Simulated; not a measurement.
We consider CaCl₂ (Pnnm, No. 58), described by G0W0@PBEsol (unnamed code hard PAW, contour deformation, complete-basis limit).

Numerical settings: largest k mesh 6×4×4 (not extrapolated in the mesh).

Cell (measured lattice):

```
CaCl2
1.0
    4.20000     0.00000     0.00000
    0.00000     6.24000     0.00000
    0.00000     0.00000     6.43000
Ca Cl
2 4
Cartesian
  0.00000   0.00000   0.00000
  2.10000   3.12000   3.21500
  0.00000   1.71600   2.08975
  2.10000   4.83600   1.12525
  2.10000   1.40400   5.30475
  0.00000   4.52400   4.34025
```

Q: Predict the band gap.

A: 
* **band gap**: 8.28 eV (direct)

Measured, for comparison: band gap 6.9 eV (temperature not stated, no zero-point or thermal correction; as tabulated in Aguado et al. (1999), arXiv:cond-mat/9901145). Computed (rounded) less measured: band gap +1.38 eV.

Note: cell and atoms aren't relaxed at this level; the gap holds a correction of +0.38 eV to the complete basis.

The computed numbers hold no vibrational or temperature effects.
